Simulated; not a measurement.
# BeS+ (doublet): B3LYP, wB97X-V over a scan of the distance S1–Be2, cc-pVDZ

Aim: run BeS+ (doublet) with these functionals over a scan of the distance S1–Be2, and hold them against the top wave-function level at the same points.

Computed with an electronic-structure code, Gaussian basis. Level: cc-pVDZ, all electrons in the functionals.

The runs, in order: B3LYP, wB97X-V, at 1.450 Å; 1.686 Å; 1.843 Å; 2.069 Å; 2.262 Å; 2.501 Å; 2.891 Å; 3.478 Å; 4.151 Å; 4.894 Å; 6.141 Å.

39 further runs of the same task are left out: 22 for a known fault of the program, 12 that didn't finish, 5 set aside as unsound or not needed.

## (1) The geometry

The geometry derives from a PBE0/def2-TZVP stationary point (not a proven minimum). One bond is set to the value named and the two fragments are kept rigid.

2 atoms, charge 1, spin multiplicity 2.

Atoms are counted from 1 here; the program's logs count them from 0.

Bond lengths: S1–Be2 1.843 Å.

No dispersion term is added; wB97X-V holds VV10 nonlocal correlation. B3LYP takes the VWN-RPA correlation.

The geometry shown and the zero of energy belong to the point 1.843 Å. The yardstick, FCI, and other wave-function levels (R restricted, U unrestricted, valence and pair active spaces) come from earlier runs.

## (2) B3LYP, 1.450 Å

in.yaml reads:

```yaml
crystal:
  periodic: [false, false, false]
  atoms:
    - {symbol: S, position_ang: [0.000000, 0.000000, 0.000000]}
    - {symbol: Be, position_ang: [0.000000, 0.000000, 1.450000]}
basis:
  gaussian: {orbitals: cc-pVDZ}
total_charge: 1
magnetization: {spin_polarized: true, initial_magnetization: 1}
hamiltonian: {xc: {name: B3LYP}}
```

Run with:

```bash
> dft run in.yaml --threads 1 --pin off --events-out ev --progress --plain --max-ram 2393MiB
```

Standard output:

```text
Functional definition: B3LYP
  name "B3LYP"
  cite "Stephens, Devlin, Chabalowski & Frisch, J. Phys. Chem. 98, 11623 (1994) doi:10.1021/j100096a001"
  cite "Becke, Phys. Rev. A 38, 3098 (1988) doi:10.1103/PhysRevA.38.3098"
  cite "Lee, Yang & Parr, Phys. Rev. B 37, 785 (1988) doi:10.1103/PhysRevB.37.785"
  cite "Vosko, Wilk & Nusair, Can. J. Phys. 58, 1200 (1980) doi:10.1139/p80-159"
  parameter a0 = 0.2
  parameter ax = 0.72
  parameter ac = 0.81
  exchange = (1 - a0 - ax)*slater_x + ax*b88_x + a0*exact_x
  correlation = (1 - ac)*vwn_rpa_c + ac*lyp_c
322 factors; integrals over basis functions are off by at most 1.1e-3 eV
mean field evaluation 1: about -11220.5427 eV, gradient 2.3e1 eV
mean field evaluation 2: about -11219.3246 eV, gradient 2.6e1 eV
mean field evaluation 4: about -11223.8990 eV, gradient 8.7e-1 eV
mean field evaluation 8: about -11224.0476 eV, gradient 1.2e-2 eV
mean field evaluation 16: about -11224.0476 eV, gradient 1.4e-5 eV
mean field -11224.04761800 eV, -412.4761420289 hartree, gradient 1.4e-5 eV, S^2 0.752140; 1 other end points of the search recorded, 0 dependent functions left out
reference -11224.04780407 eV, -412.4761488666 hartree; 10, 9 occupied and 22, 23 virtual orbitals, 322 factors
Total energy: -11224.04780407 eV, -412.4761488666 hartree
```

It took 0.78 s on 1 thread of Arm Neoverse V2, shared host.

From the report: ⟨S²⟩ of the determinant 0.752 (pure doublet: 0.75).

## (3) B3LYP, 1.686 Å

in.yaml: that of step 2 with these lines changed.

```diff
@@ -4,3 +4,3 @@
     - {symbol: S, position_ang: [0.000000, 0.000000, 0.000000]}
-    - {symbol: Be, position_ang: [0.000000, 0.000000, 1.450000]}
+    - {symbol: Be, position_ang: [0.000000, 0.000000, 1.686000]}
 basis:
```

The command is unchanged.

Standard output, cut to the lines that bear on the results:

```text
Functional definition: B3LYP
  name "B3LYP"
  cite "Stephens, Devlin, Chabalowski & Frisch, J. Phys. Chem. 98, 11623 (1994) doi:10.1021/j100096a001"
  cite "Becke, Phys. Rev. A 38, 3098 (1988) doi:10.1103/PhysRevA.38.3098"
  cite "Lee, Yang & Parr, Phys. Rev. B 37, 785 (1988) doi:10.1103/PhysRevB.37.785"
  cite "Vosko, Wilk & Nusair, Can. J. Phys. 58, 1200 (1980) doi:10.1139/p80-159"
[...]
322 factors; integrals over basis functions are off by at most 1.0e-3 eV
[...]
mean field -11226.64826079 eV, -412.5717138886 hartree, gradient 3.5e-5 eV, S^2 0.752702; 0 other end points of the search recorded, 0 dependent functions left out
reference -11226.64845068 eV, -412.5717208670 hartree; 10, 9 occupied and 22, 23 virtual orbitals, 322 factors
Total energy: -11226.64845068 eV, -412.5717208670 hartree
```

It took 0.78 s on 1 thread of Arm Neoverse V2, shared host.

From the report: ⟨S²⟩ of the determinant 0.753 (pure doublet: 0.75).

## (4) B3LYP, 1.843 Å

in.yaml: that of step 3 with these lines changed.

```diff
@@ -4,3 +4,3 @@
     - {symbol: S, position_ang: [0.000000, 0.000000, 0.000000]}
-    - {symbol: Be, position_ang: [0.000000, 0.000000, 1.686000]}
+    - {symbol: Be, position_ang: [0.000000, 0.000000, 1.842500]}
 basis:
```

Same command.

Standard output, cut to the lines that bear on the results:

```text
Functional definition: B3LYP
  name "B3LYP"
  cite "Stephens, Devlin, Chabalowski & Frisch, J. Phys. Chem. 98, 11623 (1994) doi:10.1021/j100096a001"
  cite "Becke, Phys. Rev. A 38, 3098 (1988) doi:10.1103/PhysRevA.38.3098"
  cite "Lee, Yang & Parr, Phys. Rev. B 37, 785 (1988) doi:10.1103/PhysRevB.37.785"
  cite "Vosko, Wilk & Nusair, Can. J. Phys. 58, 1200 (1980) doi:10.1139/p80-159"
[...]
322 factors; integrals over basis functions are off by at most 8.5e-4 eV
[...]
mean field -11226.98521273 eV, -412.5840966440 hartree, gradient 1.3e-5 eV, S^2 0.753467; 1 other end points of the search recorded, 0 dependent functions left out
reference -11226.98540229 eV, -412.5841036103 hartree; 10, 9 occupied and 22, 23 virtual orbitals, 322 factors
Total energy: -11226.98540229 eV, -412.5841036103 hartree
```

Run time: 0.81 s. Hardware: 1 thread of Arm Neoverse V2, shared host.

From the report: ⟨S²⟩ of the determinant 0.753 (pure doublet: 0.75).

## (5) B3LYP, 2.069 Å

in.yaml: that of step 4 with these lines changed.

```diff
@@ -4,3 +4,3 @@
     - {symbol: S, position_ang: [0.000000, 0.000000, 0.000000]}
-    - {symbol: Be, position_ang: [0.000000, 0.000000, 1.842500]}
+    - {symbol: Be, position_ang: [0.000000, 0.000000, 2.069000]}
 basis:
```

Same command.

Standard output, cut to the lines that bear on the results:

```text
Functional definition: B3LYP
  name "B3LYP"
  cite "Stephens, Devlin, Chabalowski & Frisch, J. Phys. Chem. 98, 11623 (1994) doi:10.1021/j100096a001"
  cite "Becke, Phys. Rev. A 38, 3098 (1988) doi:10.1103/PhysRevA.38.3098"
  cite "Lee, Yang & Parr, Phys. Rev. B 37, 785 (1988) doi:10.1103/PhysRevB.37.785"
  cite "Vosko, Wilk & Nusair, Can. J. Phys. 58, 1200 (1980) doi:10.1139/p80-159"
[...]
322 factors; integrals over basis functions are off by at most 7.2e-4 eV
[...]
mean field -11226.66334130 eV, -412.5722680869 hartree, gradient 7.3e-6 eV, S^2 0.755973; 1 other end points of the search recorded, 0 dependent functions left out
reference -11226.66353266 eV, -412.5722751195 hartree; 10, 9 occupied and 22, 23 virtual orbitals, 322 factors
Total energy: -11226.66353266 eV, -412.5722751195 hartree
```

Run time: 0.87 s. Hardware: 1 thread of Arm Neoverse V2, shared host.

From the report: ⟨S²⟩ of the determinant 0.756 (pure doublet: 0.75).

From 1.843 Å: +0.322 eV.

## (6) B3LYP, 2.262 Å

in.yaml: that of step 5 with these lines changed.

```diff
@@ -4,3 +4,3 @@
     - {symbol: S, position_ang: [0.000000, 0.000000, 0.000000]}
-    - {symbol: Be, position_ang: [0.000000, 0.000000, 2.069000]}
+    - {symbol: Be, position_ang: [0.000000, 0.000000, 2.262000]}
 basis:
```

The command is unchanged.

Standard output, cut to the lines that bear on the results:

```text
Functional definition: B3LYP
  name "B3LYP"
  cite "Stephens, Devlin, Chabalowski & Frisch, J. Phys. Chem. 98, 11623 (1994) doi:10.1021/j100096a001"
  cite "Becke, Phys. Rev. A 38, 3098 (1988) doi:10.1103/PhysRevA.38.3098"
  cite "Lee, Yang & Parr, Phys. Rev. B 37, 785 (1988) doi:10.1103/PhysRevB.37.785"
  cite "Vosko, Wilk & Nusair, Can. J. Phys. 58, 1200 (1980) doi:10.1139/p80-159"
[...]
322 factors; integrals over basis functions are off by at most 1.0e-3 eV
[...]
mean field -11226.10323321 eV, -412.5516844943 hartree, gradient 2.9e-6 eV, S^2 0.763125; 8 other end points of the search recorded, 0 dependent functions left out
reference -11226.10342686 eV, -412.5516916110 hartree; 10, 9 occupied and 22, 23 virtual orbitals, 322 factors
Total energy: -11226.10342686 eV, -412.5516916110 hartree
```

Wall time 2.1 s (1 thread of Arm Neoverse V2, shared host).

From the report: ⟨S²⟩ of the determinant 0.763 (pure doublet: 0.75).

From 1.843 Å: +0.882 eV.

## (7) B3LYP, 2.501 Å

in.yaml: that of step 6 with these lines changed.

```diff
@@ -4,3 +4,3 @@
     - {symbol: S, position_ang: [0.000000, 0.000000, 0.000000]}
-    - {symbol: Be, position_ang: [0.000000, 0.000000, 2.262000]}
+    - {symbol: Be, position_ang: [0.000000, 0.000000, 2.501000]}
 basis:
```

Same command.

Standard output, cut to the lines that bear on the results:

```text
Functional definition: B3LYP
  name "B3LYP"
  cite "Stephens, Devlin, Chabalowski & Frisch, J. Phys. Chem. 98, 11623 (1994) doi:10.1021/j100096a001"
  cite "Becke, Phys. Rev. A 38, 3098 (1988) doi:10.1103/PhysRevA.38.3098"
  cite "Lee, Yang & Parr, Phys. Rev. B 37, 785 (1988) doi:10.1103/PhysRevB.37.785"
  cite "Vosko, Wilk & Nusair, Can. J. Phys. 58, 1200 (1980) doi:10.1139/p80-159"
[...]
322 factors; integrals over basis functions are off by at most 1.1e-3 eV
[...]
mean field -11225.44182207 eV, -412.5273780832 hartree, gradient 1.9e-5 eV, S^2 1.264652; 12 other end points of the search recorded, 0 dependent functions left out
reference -11225.44202047 eV, -412.5273853744 hartree; 10, 9 occupied and 22, 23 virtual orbitals, 322 factors
Total energy: -11225.44202047 eV, -412.5273853744 hartree
```

Run time: 3.8 s. Hardware: 1 thread of Arm Neoverse V2, shared host.

From the report: ⟨S²⟩ of the determinant 1.265 (pure doublet: 0.75). The determinant is far from a pure spin state, so its energy mixes those of several spin states (harmless only where they are near-degenerate, as at dissociation).

From 1.843 Å: +1.543 eV.

## (8) B3LYP, 2.891 Å

in.yaml: that of step 7 with these lines changed.

```diff
@@ -4,3 +4,3 @@
     - {symbol: S, position_ang: [0.000000, 0.000000, 0.000000]}
-    - {symbol: Be, position_ang: [0.000000, 0.000000, 2.501000]}
+    - {symbol: Be, position_ang: [0.000000, 0.000000, 2.891000]}
 basis:
```

The command is unchanged.

Standard output, cut to the lines that bear on the results:

```text
Functional definition: B3LYP
  name "B3LYP"
  cite "Stephens, Devlin, Chabalowski & Frisch, J. Phys. Chem. 98, 11623 (1994) doi:10.1021/j100096a001"
  cite "Becke, Phys. Rev. A 38, 3098 (1988) doi:10.1103/PhysRevA.38.3098"
  cite "Lee, Yang & Parr, Phys. Rev. B 37, 785 (1988) doi:10.1103/PhysRevB.37.785"
  cite "Vosko, Wilk & Nusair, Can. J. Phys. 58, 1200 (1980) doi:10.1139/p80-159"
[...]
322 factors; integrals over basis functions are off by at most 6.9e-4 eV
[...]
mean field -11224.85965720 eV, -412.5059839189 hartree, gradient 9.2e-6 eV, S^2 1.753440; 7 other end points of the search recorded, 0 dependent functions left out
reference -11224.85986629 eV, -412.5059916028 hartree; 10, 9 occupied and 22, 23 virtual orbitals, 322 factors
Total energy: -11224.85986629 eV, -412.5059916028 hartree
```

It took 4.6 s on 1 thread of Arm Neoverse V2, shared host.

From the report: ⟨S²⟩ of the determinant 1.753 (pure doublet: 0.75). The determinant is far from a pure spin state, so its energy mixes those of several spin states (harmless only where they are near-degenerate, as at dissociation).

From 1.843 Å: +2.126 eV.

## (9) B3LYP, 3.478 Å

in.yaml: that of step 8 with these lines changed.

```diff
@@ -4,3 +4,3 @@
     - {symbol: S, position_ang: [0.000000, 0.000000, 0.000000]}
-    - {symbol: Be, position_ang: [0.000000, 0.000000, 2.891000]}
+    - {symbol: Be, position_ang: [0.000000, 0.000000, 3.478000]}
 basis:
```

Launched as before.

Standard output, cut to the lines that bear on the results:

```text
Functional definition: B3LYP
  name "B3LYP"
  cite "Stephens, Devlin, Chabalowski & Frisch, J. Phys. Chem. 98, 11623 (1994) doi:10.1021/j100096a001"
  cite "Becke, Phys. Rev. A 38, 3098 (1988) doi:10.1103/PhysRevA.38.3098"
  cite "Lee, Yang & Parr, Phys. Rev. B 37, 785 (1988) doi:10.1103/PhysRevB.37.785"
  cite "Vosko, Wilk & Nusair, Can. J. Phys. 58, 1200 (1980) doi:10.1139/p80-159"
[...]
322 factors; integrals over basis functions are off by at most 4.9e-4 eV
[...]
mean field -11224.39840842 eV, -412.4890333389 hartree, gradient 5.3e-6 eV, S^2 1.753264; 5 other end points of the search recorded, 0 dependent functions left out
reference -11224.39862573 eV, -412.4890413248 hartree; 10, 9 occupied and 22, 23 virtual orbitals, 322 factors
Total energy: -11224.39862573 eV, -412.4890413248 hartree
```

It took 2.8 s on 1 thread of Arm Neoverse V2, shared host.

From the report: ⟨S²⟩ of the determinant 1.753 (pure doublet: 0.75). The determinant is far from a pure spin state, so its energy mixes those of several spin states (harmless only where they are near-degenerate, as at dissociation).

From 1.843 Å: +2.587 eV.

## (10) B3LYP, 4.151 Å

in.yaml: that of step 9 with these lines changed.

```diff
@@ -4,3 +4,3 @@
     - {symbol: S, position_ang: [0.000000, 0.000000, 0.000000]}
-    - {symbol: Be, position_ang: [0.000000, 0.000000, 3.478000]}
+    - {symbol: Be, position_ang: [0.000000, 0.000000, 4.151000]}
 basis:
```

The command is unchanged.

Standard output, cut to the lines that bear on the results:

```text
Functional definition: B3LYP
  name "B3LYP"
  cite "Stephens, Devlin, Chabalowski & Frisch, J. Phys. Chem. 98, 11623 (1994) doi:10.1021/j100096a001"
  cite "Becke, Phys. Rev. A 38, 3098 (1988) doi:10.1103/PhysRevA.38.3098"
  cite "Lee, Yang & Parr, Phys. Rev. B 37, 785 (1988) doi:10.1103/PhysRevB.37.785"
  cite "Vosko, Wilk & Nusair, Can. J. Phys. 58, 1200 (1980) doi:10.1139/p80-159"
[...]
322 factors; integrals over basis functions are off by at most 3.1e-4 eV
[...]
mean field -11224.10107830 eV, -412.4781066585 hartree, gradient 9.1e-6 eV, S^2 1.753766; 7 other end points of the search recorded, 0 dependent functions left out
reference -11224.10130504 eV, -412.4781149910 hartree; 10, 9 occupied and 22, 23 virtual orbitals, 322 factors
Total energy: -11224.10130504 eV, -412.4781149910 hartree
```

Wall time 3.2 s (1 thread of Arm Neoverse V2, shared host).

From the report: ⟨S²⟩ of the determinant 1.754 (pure doublet: 0.75). The determinant is far from a pure spin state, so its energy mixes those of several spin states (harmless only where they are near-degenerate, as at dissociation).

From 1.843 Å: +2.884 eV.

## (11) B3LYP, 4.894 Å

in.yaml: that of step 10 with these lines changed.

```diff
@@ -4,3 +4,3 @@
     - {symbol: S, position_ang: [0.000000, 0.000000, 0.000000]}
-    - {symbol: Be, position_ang: [0.000000, 0.000000, 4.151000]}
+    - {symbol: Be, position_ang: [0.000000, 0.000000, 4.894000]}
 basis:
```

Same command.

Standard output, cut to the lines that bear on the results:

```text
Functional definition: B3LYP
  name "B3LYP"
  cite "Stephens, Devlin, Chabalowski & Frisch, J. Phys. Chem. 98, 11623 (1994) doi:10.1021/j100096a001"
  cite "Becke, Phys. Rev. A 38, 3098 (1988) doi:10.1103/PhysRevA.38.3098"
  cite "Lee, Yang & Parr, Phys. Rev. B 37, 785 (1988) doi:10.1103/PhysRevB.37.785"
  cite "Vosko, Wilk & Nusair, Can. J. Phys. 58, 1200 (1980) doi:10.1139/p80-159"
[...]
322 factors; integrals over basis functions are off by at most 4.8e-4 eV
[...]
mean field -11223.97800355 eV, -412.4735837451 hartree, gradient 8.6e-6 eV, S^2 1.754095; 7 other end points of the search recorded, 0 dependent functions left out
reference -11223.97824442 eV, -412.4735925966 hartree; 10, 9 occupied and 22, 23 virtual orbitals, 322 factors
Total energy: -11223.97824442 eV, -412.4735925966 hartree
```

It took 4.5 s on 1 thread of Arm Neoverse V2, shared host.

From the report: ⟨S²⟩ of the determinant 1.754 (pure doublet: 0.75). The determinant is far from a pure spin state, so its energy mixes those of several spin states (harmless only where they are near-degenerate, as at dissociation).

From 1.843 Å: +3.007 eV.

## (12) B3LYP, 6.141 Å

in.yaml: that of step 11 with these lines changed.

```diff
@@ -4,3 +4,3 @@
     - {symbol: S, position_ang: [0.000000, 0.000000, 0.000000]}
-    - {symbol: Be, position_ang: [0.000000, 0.000000, 4.894000]}
+    - {symbol: Be, position_ang: [0.000000, 0.000000, 6.141000]}
 basis:
```

Launched as before.

Standard output, cut to the lines that bear on the results:

```text
Functional definition: B3LYP
  name "B3LYP"
  cite "Stephens, Devlin, Chabalowski & Frisch, J. Phys. Chem. 98, 11623 (1994) doi:10.1021/j100096a001"
  cite "Becke, Phys. Rev. A 38, 3098 (1988) doi:10.1103/PhysRevA.38.3098"
  cite "Lee, Yang & Parr, Phys. Rev. B 37, 785 (1988) doi:10.1103/PhysRevB.37.785"
  cite "Vosko, Wilk & Nusair, Can. J. Phys. 58, 1200 (1980) doi:10.1139/p80-159"
[...]
322 factors; integrals over basis functions are off by at most 2.3e-4 eV
[...]
mean field -11223.96370084 eV, -412.4730581300 hartree, gradient 1.9e-6 eV, S^2 1.754085; 6 other end points of the search recorded, 0 dependent functions left out
reference -11223.96396424 eV, -412.4730678099 hartree; 10, 9 occupied and 22, 23 virtual orbitals, 322 factors
Total energy: -11223.96396424 eV, -412.4730678099 hartree
```

It took 4 s on 1 thread of Arm Neoverse V2, shared host.

From the report: ⟨S²⟩ of the determinant 1.754 (pure doublet: 0.75). The determinant is far from a pure spin state, so its energy mixes those of several spin states (harmless only where they are near-degenerate, as at dissociation).

From 1.843 Å: +3.021 eV.

## (13) wB97X-V, 1.450 Å

in.yaml reads:

```yaml
crystal:
  periodic: [false, false, false]
  atoms:
    - {symbol: S, position_ang: [0.000000, 0.000000, 0.000000]}
    - {symbol: Be, position_ang: [0.000000, 0.000000, 1.450000]}
basis:
  gaussian: {orbitals: cc-pVDZ}
total_charge: 1
magnetization: {spin_polarized: true, initial_magnetization: 1}
hamiltonian: {xc: {name: wB97X-V}}
```

Launched as before.

Standard output, cut to the lines that bear on the results:

```text
Functional definition: wB97X-V
  name "wB97X-V"
  cite "Mardirossian & Head-Gordon, Phys. Chem. Chem. Phys. 16, 9904 (2014) doi:10.1039/C3CP54374A"
  cite "Becke, J. Chem. Phys. 107, 8554 (1997) doi:10.1063/1.475007"
  cite "Vydrov & Van Voorhis, J. Chem. Phys. 133, 244103 (2010) doi:10.1063/1.3521275"
[...]
      + integral(e_c_pw_opposite_spin*poly(b97_u_opposite, cos0, cos1)) + vv10(b, c)
322 factors; integrals over basis functions are off by at most 1.1e-3 eV
108 factors; integrals over basis functions are off by at most 2.5e-5 eV
[...]
mean field -11221.60432078 eV, -412.3863525120 hartree, gradient 3.7e-5 eV, S^2 0.751951; 1 other end points of the search recorded, 0 dependent functions left out
reference -11221.60431937 eV, -412.3863524604 hartree; 10, 9 occupied and 22, 23 virtual orbitals, 322 factors
Total energy: -11221.60431937 eV, -412.3863524604 hartree
```

Wall time 3.1 s (1 thread of Arm Neoverse V2, shared host).

From the report: ⟨S²⟩ of the determinant 0.752 (pure doublet: 0.75).

## (14) wB97X-V, 1.686 Å

in.yaml: that of step 13 with these lines changed.

```diff
@@ -4,3 +4,3 @@
     - {symbol: S, position_ang: [0.000000, 0.000000, 0.000000]}
-    - {symbol: Be, position_ang: [0.000000, 0.000000, 1.450000]}
+    - {symbol: Be, position_ang: [0.000000, 0.000000, 1.686000]}
 basis:
```

The command is unchanged.

Standard output, cut to the lines that bear on the results:

```text
Functional definition: wB97X-V
  name "wB97X-V"
  cite "Mardirossian & Head-Gordon, Phys. Chem. Chem. Phys. 16, 9904 (2014) doi:10.1039/C3CP54374A"
  cite "Becke, J. Chem. Phys. 107, 8554 (1997) doi:10.1063/1.475007"
  cite "Vydrov & Van Voorhis, J. Chem. Phys. 133, 244103 (2010) doi:10.1063/1.3521275"
[...]
      + integral(e_c_pw_opposite_spin*poly(b97_u_opposite, cos0, cos1)) + vv10(b, c)
322 factors; integrals over basis functions are off by at most 1.0e-3 eV
108 factors; integrals over basis functions are off by at most 2.5e-5 eV
[...]
mean field -11224.22052991 eV, -412.4824964244 hartree, gradient 4.2e-5 eV, S^2 0.752414; 0 other end points of the search recorded, 0 dependent functions left out
reference -11224.22052854 eV, -412.4824963740 hartree; 10, 9 occupied and 22, 23 virtual orbitals, 322 factors
Total energy: -11224.22052854 eV, -412.4824963740 hartree
```

It took 3.2 s on 1 thread of Arm Neoverse V2, shared host.

From the report: ⟨S²⟩ of the determinant 0.752 (pure doublet: 0.75).

## (15) wB97X-V, 1.843 Å

in.yaml: that of step 14 with these lines changed.

```diff
@@ -4,3 +4,3 @@
     - {symbol: S, position_ang: [0.000000, 0.000000, 0.000000]}
-    - {symbol: Be, position_ang: [0.000000, 0.000000, 1.686000]}
+    - {symbol: Be, position_ang: [0.000000, 0.000000, 1.842500]}
 basis:
```

Same command.

Standard output, cut to the lines that bear on the results:

```text
Functional definition: wB97X-V
  name "wB97X-V"
  cite "Mardirossian & Head-Gordon, Phys. Chem. Chem. Phys. 16, 9904 (2014) doi:10.1039/C3CP54374A"
  cite "Becke, J. Chem. Phys. 107, 8554 (1997) doi:10.1063/1.475007"
  cite "Vydrov & Van Voorhis, J. Chem. Phys. 133, 244103 (2010) doi:10.1063/1.3521275"
[...]
      + integral(e_c_pw_opposite_spin*poly(b97_u_opposite, cos0, cos1)) + vv10(b, c)
322 factors; integrals over basis functions are off by at most 8.5e-4 eV
108 factors; integrals over basis functions are off by at most 2.5e-5 eV
[...]
mean field -11224.54293685 eV, -412.4943446607 hartree, gradient 5.2e-5 eV, S^2 0.752930; 0 other end points of the search recorded, 0 dependent functions left out
reference -11224.54293550 eV, -412.4943446112 hartree; 10, 9 occupied and 22, 23 virtual orbitals, 322 factors
Total energy: -11224.54293550 eV, -412.4943446112 hartree
```

It took 3.3 s on 1 thread of Arm Neoverse V2, shared host.

From the report: ⟨S²⟩ of the determinant 0.753 (pure doublet: 0.75).

[end of part 1 of 2]
